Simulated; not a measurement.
# NH4+ (singlet): the correlation ladder at scale of all distances = 2.357, cc-pVDZ

How much of the correlation energy of NH4+ (singlet) does each wave-function method recover here?

Method: cc-pVDZ, core rule «outside noble gas», up to 1 orbitals frozen; program: unnamed code, Gaussian basis.

Plan: UHF; CCSD(T) on RHF; CCSD(T) on UHF; BCCD(T) on RHF; CISD; CCSDT(Q) on RHF; CCSDT(Q) on UHF; CASSCF and MRCISD+Q, 2 electrons in 2 orbitals; CASSCF and NEVPT2, 2 electrons in 2 orbitals; CASSCF and MRCISD+Q, 8 electrons in 8 orbitals; CASSCF and NEVPT2, 8 electrons in 8 orbitals.

14 further runs of the same task are left out: 1 for a mislabelled method, 1 for a known fault of the program, 10 that didn't finish, 2 set aside as unsound or not needed.

## 1. The system

The geometry derives from a PBE0/def2-TZVP stationary point (not a proven minimum). All distances are scaled together.

5 atoms, charge 1, spin multiplicity 1.

Atoms are counted from 1 here; the program's logs count them from 0.

No contacts short enough for the rule that draws bonds.

In the tables R marks a restricted determinant and U an unrestricted one; 'pair' is the active space of 2 electrons in 2 orbitals; 'valence' is the active space of 8 electrons in 8 orbitals; energies count from the table's Hartree-Fock row.

## 2. UHF

File in.yaml:

```yaml
crystal:
  periodic: [false, false, false]
  atoms:
    - {symbol: N, position_ang: [0.000000, 0.000000, 0.000000]}
    - {symbol: H, position_ang: [1.391439, 1.396056, 1.391134]}
    - {symbol: H, position_ang: [-1.397515, -1.386497, 1.394600]}
    - {symbol: H, position_ang: [-1.388233, 1.389682, -1.400687]}
    - {symbol: H, position_ang: [1.394309, -1.399242, -1.385047]}
basis:
  gaussian: {orbitals: cc-pVDZ}
total_charge: 1
magnetization: {spin_polarized: true, initial_magnetization: 0}
hamiltonian: {xc: hf}
output: {orbitals: {seedname: orbitals}}
```

Launch:

```sh
dft run in.yaml --threads 1 --pin off --events-out ev --progress --plain --max-ram 2393MiB
```

The log of the run:

```text
Functional definition: HF
  name "HF"
  cite "Fock, Z. Phys. 61, 126 (1930) doi:10.1007/BF01340294"
  parent pbe
  exchange = exact_x
  correlation = 0
316 factors; integrals over basis functions are off by at most 6.5e-4 eV
mean field evaluation 1: about -1477.4844 eV, gradient 7.1e1 eV
mean field evaluation 2: about -1477.4863 eV, gradient 7.1e1 eV
mean field evaluation 4: about -1500.0872 eV, gradient 4.5e1 eV
mean field evaluation 8: about -1512.2989 eV, gradient 1.2e0 eV
mean field evaluation 16: about -1512.3043 eV, gradient 4.0e-4 eV
mean field evaluation 32: about -1521.0159 eV, gradient 5.0e0 eV
mean field evaluation 64: about -1512.3059 eV, gradient 3.2e-2 eV
mean field evaluation 96: about -1520.5299 eV, gradient 1.4e-2 eV
mean field evaluation 128: about -1517.5441 eV, gradient 1.8e1 eV
mean field evaluation 160: about -1521.5114 eV, gradient 3.2e-1 eV
mean field evaluation 192: about -1520.9932 eV, gradient 4.5e-1 eV
mean field evaluation 224: about -1512.1064 eV, gradient 6.3e0 eV
mean field evaluation 256: about -1512.7975 eV, gradient 6.1e0 eV
mean field evaluation 288: about -1519.5365 eV, gradient 3.5e0 eV
mean field evaluation 320: about -1519.3961 eV, gradient 2.2e0 eV
mean field evaluation 352: about -1512.2121 eV, gradient 4.3e0 eV
mean field evaluation 384: about -1510.3775 eV, gradient 1.3e1 eV
mean field evaluation 416: about -1520.3168 eV, gradient 7.3e-1 eV
mean field -1521.53817057 eV, -55.9154964330 hartree, gradient 1.9e-6 eV, S^2 2.871567; 11 other end points of the search recorded, 0 dependent functions left out
reference -1521.53817057 eV, -55.9154964330 hartree; 5, 5 occupied and 29, 29 virtual orbitals, 316 factors
Total energy: -1521.53817057 eV, -55.9154964330 hartree
```

Wall time 1 s (1 thread of Intel Xeon Platinum 8375C at 2.90GHz, shared host).

From the report: ⟨S²⟩ of the determinant 2.872 (pure singlet: 0.00). The determinant is far from a pure spin state, so its energy mixes those of several spin states (harmless only where they are near-degenerate, as at dissociation).

The unrestricted solution breaks the spin symmetry, so the restricted determinant is unstable here.

## 3. CCSD(T) on RHF

Edit in.yaml of step 2 so:

```diff
@@ -11,4 +11,3 @@
 total_charge: 1
-magnetization: {spin_polarized: true, initial_magnetization: 0}
-hamiltonian: {xc: hf}
-output: {orbitals: {seedname: orbitals}}
+magnetization: {spin_polarized: false}
+correlation: {method: ccsd_t, electrons: outside_noble_gas}
```

The command is unchanged.

The log of the run, shortened:

```text
Functional definition: HF
  name "HF"
  cite "Fock, Z. Phys. 61, 126 (1930) doi:10.1007/BF01340294"
  parent pbe
[...]
316 factors; integrals over basis functions are off by at most 6.5e-4 eV
[...]
mean field -1512.30433116 eV, -55.5761590936 hartree, gradient 1.8e-6 eV, S^2 0.000000; 16 other end points of the search recorded, 0 dependent functions left out; unrestricted orbitals would lower it
determinant -1512.30433116 eV, -55.5761590936 hartree, with singles and doubles -1523.35739689 eV, -55.9823517669 hartree
determinant -1510.73875064 eV, -55.5186250704 hartree, with singles and doubles -1521.19518309 eV, -55.9028918754 hartree
determinant -1510.66598922 eV, -55.5159511376 hartree, with singles and doubles -1520.92034636 eV, -55.8927918119 hartree
determinant -1510.64749365 eV, -55.5152714380 hartree, with singles and doubles -1520.96744548 eV, -55.8945226727 hartree
determinant -1509.36378506 eV, -55.4680960175 hartree, with singles and doubles -1519.57137273 eV, -55.8432179453 hartree
[...]
unrestricted determinant -1521.53817057 eV, -55.9154964330 hartree, S^2 2.8716
1 core orbitals not correlated: weight in the atoms' cores, before any rotation towards them, 1.000 or more for the frozen orbitals, at most 0.000 for the correlated occupied ones
reference -1512.30433116 eV, -55.5761590936 hartree; 4, 4 occupied and 29, 29 virtual orbitals, 316 factors
second order -11.64473783 eV of doubles, -0.00000000 eV of singles
cycle   1  -8.65846134 eV  change    9.7e-1 eV  update   2.4e-1
[...]
cycle  20  -11.77071827 eV  change    7.5e-6 eV  update   4.4e-7
perturbative correction -1.78057016 eV, -0.0654347466 hartree
WARN: the results are in doubt because among natural orbitals full CI differs from the method by +1.164 eV
Total energy: -1525.85561959 eV, -56.0741597580 hartree
In doubt: among natural orbitals full CI differs from the method by +1.164 eV
```

Wall time 2 s (1 thread of Intel Xeon Platinum 8375C at 2.90GHz, shared host).

From the report: correlation -13.5513 eV; T1 0.053; largest double amplitude 0.38. Mind the lines of doubt at the end of the log.

## 4. CCSD(T) on UHF

Edit in.yaml of step 3 so:

```diff
@@ -11,3 +11,3 @@
 total_charge: 1
-magnetization: {spin_polarized: false}
+magnetization: {spin_polarized: true, initial_magnetization: 0}
 correlation: {method: ccsd_t, electrons: outside_noble_gas}
```

Same command.

The log of the run, shortened:

```text
Functional definition: HF
  name "HF"
  cite "Fock, Z. Phys. 61, 126 (1930) doi:10.1007/BF01340294"
  parent pbe
[...]
316 factors; integrals over basis functions are off by at most 6.5e-4 eV
[...]
mean field -1521.53817057 eV, -55.9154964330 hartree, gradient 1.9e-6 eV, S^2 2.871567; 32 other end points of the search recorded, 0 dependent functions left out
determinant -1521.53817057 eV, -55.9154964330 hartree, with singles and doubles -1524.35202497 eV, -56.0189036748 hartree
determinant -1521.27522727 eV, -55.9058334446 hartree, with singles and doubles -1524.25359039 eV, -56.0152862706 hartree
determinant -1521.27255123 eV, -55.9057351022 hartree, with singles and doubles -1524.21533824 eV, -56.0138805301 hartree
determinant -1520.93799032 eV, -55.8934402154 hartree, with singles and doubles -1523.53793151 eV, -55.9889862917 hartree
[...]
determinant -1521.27255123 eV, -55.9057351022 hartree, with singles and doubles -1524.34372995 eV, -56.0185988383 hartree
determinant -1520.92456898 eV, -55.8929469903 hartree, with singles and doubles -1523.95223547 eV, -56.0042116814 hartree
[...]
1 core orbitals not correlated: weight in the atoms' cores, before any rotation towards them, 1.000 or more for the frozen orbitals, at most 0.000 for the correlated occupied ones
reference -1521.27522727 eV, -55.9058334447 hartree; 4, 4 occupied and 29, 29 virtual orbitals, 316 factors
second order -2.18407985 eV of doubles, -0.00000000 eV of singles
cycle   1  -2.44926841 eV  change   -5.0e-1 eV  update   5.2e-2
[...]
cycle  20  -3.07049895 eV  change    2.4e-7 eV  update   1.2e-6
perturbative correction -0.24354183 eV, -0.0089499973 hartree
WARN: the results are in doubt because among natural orbitals full CI differs from the method by -0.325 eV
Total energy: -1524.58926806 eV, -56.0276221973 hartree
In doubt: among natural orbitals full CI differs from the method by -0.325 eV
```

It took 7.5 s on 1 thread of Intel Xeon Platinum 8375C at 2.90GHz, shared host.

From the report: ⟨S²⟩ of the determinant 2.847 (pure singlet: 0.00); correlation -3.3140 eV; T1 0.067; largest double amplitude 0.11. The determinant is far from a pure spin state, so its energy mixes those of several spin states (harmless only where they are near-degenerate, as at dissociation). The program marks this result as in doubt; its last lines say why.

## 5. BCCD(T) on RHF

Edit in.yaml of step 4 so:

```diff
@@ -11,3 +11,3 @@
 total_charge: 1
-magnetization: {spin_polarized: true, initial_magnetization: 0}
-correlation: {method: ccsd_t, electrons: outside_noble_gas}
+magnetization: {spin_polarized: false}
+correlation: {method: bccd_t, electrons: outside_noble_gas}
```

Same command.

The log of the run, shortened:

```text
Functional definition: HF
  name "HF"
  cite "Fock, Z. Phys. 61, 126 (1930) doi:10.1007/BF01340294"
  parent pbe
[...]
316 factors; integrals over basis functions are off by at most 6.5e-4 eV
[...]
mean field -1512.30433116 eV, -55.5761590936 hartree, gradient 1.8e-6 eV, S^2 0.000000; 16 other end points of the search recorded, 0 dependent functions left out; unrestricted orbitals would lower it
determinant -1512.30433116 eV, -55.5761590936 hartree, with singles and doubles -1523.35739689 eV, -55.9823517669 hartree
determinant -1510.73875064 eV, -55.5186250704 hartree, with singles and doubles -1521.19518309 eV, -55.9028918754 hartree
determinant -1510.66598922 eV, -55.5159511376 hartree, with singles and doubles -1520.92034636 eV, -55.8927918119 hartree
determinant -1510.64749365 eV, -55.5152714380 hartree, with singles and doubles -1520.96744548 eV, -55.8945226727 hartree
determinant -1509.36378506 eV, -55.4680960175 hartree, with singles and doubles -1519.57137273 eV, -55.8432179453 hartree
[...]
unrestricted determinant -1521.53817057 eV, -55.9154964330 hartree, S^2 2.8716
1 core orbitals not correlated: weight in the atoms' cores, before any rotation towards them, 1.000 or more for the frozen orbitals, at most 0.000 for the correlated occupied ones
reference -1512.30433116 eV, -55.5761590936 hartree; 4, 4 occupied and 29, 29 virtual orbitals, 316 factors
second order -11.64473783 eV of doubles, -0.00000000 eV of singles
cycle   1  -8.68178126 eV  change    9.4e-1 eV  update   2.4e-1
[...]
cycle  50  -11.82128768 eV  change    1.7e-6 eV  update   1.7e-7
perturbative correction -1.95098296 eV, -0.0716973013 hartree
WARN: the results are in doubt because among natural orbitals full CI differs from the method by +1.270 eV
Total energy: -1526.07660180 eV, -56.0822807044 hartree
In doubt: among natural orbitals full CI differs from the method by +1.270 eV
```

Wall time 2.1 s (1 thread of Intel Xeon Platinum 8375C at 2.90GHz, shared host).

From the report: correlation -13.7723 eV; largest double amplitude 0.39. Mind the lines of doubt at the end of the log.

## 6. CISD

Edit in.yaml of step 5 so:

```diff
@@ -11,3 +11,2 @@
 total_charge: 1
-magnetization: {spin_polarized: false}
-correlation: {method: bccd_t, electrons: outside_noble_gas}
+correlation: {active_space: {ras: {orbitals: [4, 0, 29], electrons: 8, max_holes: 2, max_particles: 2}, fixed_orbitals: true}}
```

Launched as before.

The log of the run, shortened:

```text
Functional definition: HF
  name "HF"
  cite "Fock, Z. Phys. 61, 126 (1930) doi:10.1007/BF01340294"
  parent pbe
[...]
316 factors; integrals over basis functions are off by at most 6.5e-4 eV
[...]
mean field -1512.30433116 eV, -55.5761590936 hartree, gradient 1.8e-6 eV, S^2 0.000000; 14 other end points of the search recorded, 0 dependent functions left out
reference -1512.30433116 eV, -55.5761590936 hartree; 5, 5 occupied and 29, 29 virtual orbitals, 316 factors
state -1521.24910217 eV, -55.9048733651 hartree
Total energy: -1521.24910217 eV, -55.9048733651 hartree
```

Run time: 0.84 s. Hardware: 1 thread of Intel Xeon Platinum 8375C at 2.90GHz, shared host.

From the report: 4,835 determinants.

## 7. CCSDT(Q) on RHF

Edit in.yaml of step 6 so:

```diff
@@ -11,2 +11,3 @@
 total_charge: 1
-correlation: {active_space: {ras: {orbitals: [4, 0, 29], electrons: 8, max_holes: 2, max_particles: 2}, fixed_orbitals: true}}
+magnetization: {spin_polarized: false}
+correlation: {method: ccsdt_q, electrons: outside_noble_gas}
```

Same command.

The log of the run, shortened:

```text
Functional definition: HF
  name "HF"
  cite "Fock, Z. Phys. 61, 126 (1930) doi:10.1007/BF01340294"
  parent pbe
[...]
545 factors; integrals over basis functions are off by at most 2.0e-7 eV
[...]
mean field -1512.30430553 eV, -55.5761581514 hartree, gradient 1.9e-6 eV, S^2 0.000000; 16 other end points of the search recorded, 0 dependent functions left out; unrestricted orbitals would lower it
determinant -1512.30430553 eV, -55.5761581514 hartree, with singles and doubles -1523.35741105 eV, -55.9823522872 hartree
determinant -1510.73876992 eV, -55.5186257792 hartree, with singles and doubles -1521.19522446 eV, -55.9028933956 hartree
determinant -1510.66600745 eV, -55.5159518077 hartree, with singles and doubles -1520.92038562 eV, -55.8927932548 hartree
determinant -1510.64751503 eV, -55.5152722238 hartree, with singles and doubles -1520.96747962 eV, -55.8945239272 hartree
determinant -1509.36378116 eV, -55.4680958740 hartree, with singles and doubles -1519.57139165 eV, -55.8432186407 hartree
[...]
unrestricted determinant -1521.53820913 eV, -55.9154978501 hartree, S^2 2.8716
1 core orbitals not correlated: weight in the atoms' cores, before any rotation towards them, 1.000 or more for the frozen orbitals, at most 0.000 for the correlated occupied ones
reference -1512.30430553 eV, -55.5761581514 hartree; 4, 4 occupied and 29, 29 virtual orbitals, 545 factors
second order -11.64484833 eV of doubles, -0.00000000 eV of singles
cycle   1  -8.65849259 eV  change    9.7e-1 eV  update   2.6e-1
[...]
cycle  33  -13.53290128 eV  change    2.5e-7 eV  update   1.7e-7
perturbative correction 0.92166032 eV, 0.0338703922 hartree
WARN: the results are in doubt because among natural orbitals full CI differs from the method by -0.153 eV
Total energy: -1524.91554648 eV, -56.0396127083 hartree
In doubt: among natural orbitals full CI differs from the method by -0.153 eV
```

Run time: 6.5 s. Hardware: 1 thread of Intel Xeon Platinum 8375C at 2.90GHz, shared host.

From the report: correlation -12.6112 eV; T1 0.067; largest double amplitude 0.48. Mind the lines of doubt at the end of the log.

## 8. CCSDT(Q) on UHF

Edit in.yaml of step 7 so:

```diff
@@ -11,3 +11,3 @@
 total_charge: 1
-magnetization: {spin_polarized: false}
+magnetization: {spin_polarized: true, initial_magnetization: 0}
 correlation: {method: ccsdt_q, electrons: outside_noble_gas}
```

The command is unchanged.

The log of the run, shortened:

```text
Functional definition: HF
  name "HF"
  cite "Fock, Z. Phys. 61, 126 (1930) doi:10.1007/BF01340294"
  parent pbe
[...]
545 factors; integrals over basis functions are off by at most 2.0e-7 eV
[...]
mean field -1521.53820941 eV, -55.9154978601 hartree, gradient 1.9e-6 eV, S^2 2.871568; 32 other end points of the search recorded, 0 dependent functions left out
determinant -1521.53820941 eV, -55.9154978601 hartree, with singles and doubles -1524.35205612 eV, -56.0189048196 hartree
determinant -1521.27525869 eV, -55.9058345993 hartree, with singles and doubles -1524.25360257 eV, -56.0152867183 hartree
determinant -1521.27258268 eV, -55.9057362577 hartree, with singles and doubles -1524.21535157 eV, -56.0138810198 hartree
determinant -1520.93804255 eV, -55.8934421349 hartree, with singles and doubles -1523.53797750 eV, -55.9889879821 hartree
[...]
determinant -1521.27525869 eV, -55.9058345993 hartree, with singles and doubles -1524.34573745 eV, -56.0186726128 hartree
determinant -1521.27258268 eV, -55.9057362577 hartree, with singles and doubles -1524.34374315 eV, -56.0185993236 hartree
determinant -1520.92460613 eV, -55.8929483556 hartree, with singles and doubles -1523.95226550 eV, -56.0042127851 hartree
1 core orbitals not correlated: weight in the atoms' cores, before any rotation towards them, 1.000 or more for the frozen orbitals, at most 0.000 for the correlated occupied ones
reference -1521.27525869 eV, -55.9058345994 hartree; 4, 4 occupied and 29, 29 virtual orbitals, 545 factors
second order -2.18407567 eV of doubles, -0.00000000 eV of singles
cycle   1  -2.44926220 eV  change   -5.0e-1 eV  update   5.3e-2
[...]
cycle  42  -3.67663142 eV  change    8.0e-8 eV  update   4.7e-8
perturbative correction -0.14115016 eV, -0.0051871725 hartree
WARN: the results are in doubt because among natural orbitals full CI differs from the method by -0.125 eV
Total energy: -1525.09304026 eV, -56.0461354843 hartree
In doubt: among natural orbitals full CI differs from the method by -0.125 eV
```

It took 28 s on 1 thread of Intel Xeon Platinum 8375C at 2.90GHz, shared host; peak memory 0.29 GiB.

From the report: ⟨S²⟩ of the determinant 2.847 (pure singlet: 0.00); correlation -3.8178 eV; T1 0.129; largest double amplitude 0.26. The determinant is far from a pure spin state, so its energy mixes those of several spin states (harmless only where they are near-degenerate, as at dissociation). Mind the lines of doubt at the end of the log.

## 9. CASSCF and MRCISD+Q, 2 electrons in 2 orbitals

Edit in.yaml of step 8 so:

```diff
@@ -11,3 +11,2 @@
 total_charge: 1
-magnetization: {spin_polarized: true, initial_magnetization: 0}
-correlation: {method: ccsdt_q, electrons: outside_noble_gas}
+correlation: {method: fic_mrcisd_q, electrons: outside_noble_gas, active_space: {window: {electrons: 2, orbitals: 2}}}
```

Launched as before.

The log of the run, shortened:

```text
Functional definition: HF
  name "HF"
  cite "Fock, Z. Phys. 61, 126 (1930) doi:10.1007/BF01340294"
  parent pbe
[...]
316 factors; integrals over basis functions are off by at most 6.5e-4 eV
[...]
mean field -1512.30433116 eV, -55.5761590936 hartree, gradient 1.8e-6 eV, S^2 0.000000; 14 other end points of the search recorded, 0 dependent functions left out; unrestricted orbitals would lower it
reference -1512.30433116 eV, -55.5761590936 hartree; 5, 5 occupied and 29, 29 virtual orbitals, 316 factors
state -1516.00471239 eV, -55.7121455953 hartree
contracted CI cycle   1: correlation 0.00000000 eV, 0.0000000000 hartree, residual 1.80e1 eV
contracted CI cycle   2: correlation -5.18775364 eV, -0.1906464298 hartree, residual 5.27e0 eV
contracted CI cycle   3: correlation -5.95798962 eV, -0.2189520800 hartree, residual 2.96e0 eV
contracted CI cycle   4: correlation -6.17490837 eV, -0.2269236972 hartree, residual 1.43e0 eV
[...]
contracted CI cycle   9: correlation -7.26059896 eV, -0.2668220903 hartree, residual 3.27e-2 eV
contracted CI cycle  10: correlation -7.26062614 eV, -0.2668230892 hartree, residual 1.43e-2 eV
contracted CI cycle  11: correlation -7.26063053 eV, -0.2668232507 hartree, residual 4.93e-3 eV
contracted CI cycle  12: correlation -7.26063109 eV, -0.2668232711 hartree, residual 1.84e-3 eV
contracted CI cycle  13: correlation -7.26063118 eV, -0.2668232743 hartree, residual 7.70e-4 eV
contracted CI cycle  14: correlation -7.26063119 eV, -0.2668232748 hartree, residual 3.15e-4 eV
contracted CI cycle  15: correlation -7.26063119 eV, -0.2668232749 hartree, residual 1.11e-4 eV
state -1515.45028153 eV, -55.6917706373 hartree; corrected -1525.23337867 eV, -56.0512928259 hartree
state -1515.45028153 eV, -55.6917706373 hartree; corrected -1525.23337867 eV, -56.0512928259 hartree
WARN: the results are in doubt because another end's mean lies 0.554 eV lower, and its corrected mean 0.539 eV higher
Total energy: -1525.23337867 eV, -56.0512928259 hartree
In doubt: another end's mean lies 0.554 eV lower, and its corrected mean 0.539 eV higher
```

Run time: 1.2 s. Hardware: 1 thread of Intel Xeon Platinum 8375C at 2.90GHz, shared host.

From the report: 4 determinants; active occupations 1.42, 0.58. The program marks this result as in doubt; its last lines say why.

## 10. CASSCF and NEVPT2, 2 electrons in 2 orbitals

Edit in.yaml of step 9 so:

```diff
@@ -11,2 +11,2 @@
 total_charge: 1
-correlation: {method: fic_mrcisd_q, electrons: outside_noble_gas, active_space: {window: {electrons: 2, orbitals: 2}}}
+correlation: {method: sc_nevpt2, electrons: outside_noble_gas, active_space: {window: {electrons: 2, orbitals: 2}}}
```

Same command.

The log of the run, shortened:

```text
Functional definition: HF
  name "HF"
  cite "Fock, Z. Phys. 61, 126 (1930) doi:10.1007/BF01340294"
  parent pbe
[...]
316 factors; integrals over basis functions are off by at most 6.5e-4 eV
[...]
mean field -1512.30433116 eV, -55.5761590936 hartree, gradient 1.8e-6 eV, S^2 0.000000; 14 other end points of the search recorded, 0 dependent functions left out; unrestricted orbitals would lower it
reference -1512.30433116 eV, -55.5761590936 hartree; 5, 5 occupied and 29, 29 virtual orbitals, 316 factors
state -1516.00471239 eV, -55.7121455953 hartree
state -1516.00471239 eV, -55.7121455953 hartree; corrected -1521.76479996 eV, -55.9238249094 hartree
state -1515.45028153 eV, -55.6917706373 hartree
state -1515.45028153 eV, -55.6917706373 hartree; corrected -1523.27955968 eV, -55.9794913022 hartree
state -1515.45028153 eV, -55.6917706373 hartree; corrected -1523.27955968 eV, -55.9794913022 hartree
WARN: the results are in doubt because another end's mean lies 0.554 eV lower, and its corrected mean 1.515 eV higher
Total energy: -1523.27955968 eV, -55.9794913022 hartree
In doubt: another end's mean lies 0.554 eV lower, and its corrected mean 1.515 eV higher
```

It took 0.87 s on 1 thread of Intel Xeon Platinum 8375C at 2.90GHz, shared host.

From the report: 4 determinants; active occupations 1.42, 0.58. Mind the lines of doubt at the end of the log.

(Part 1 of 2 ends here.)
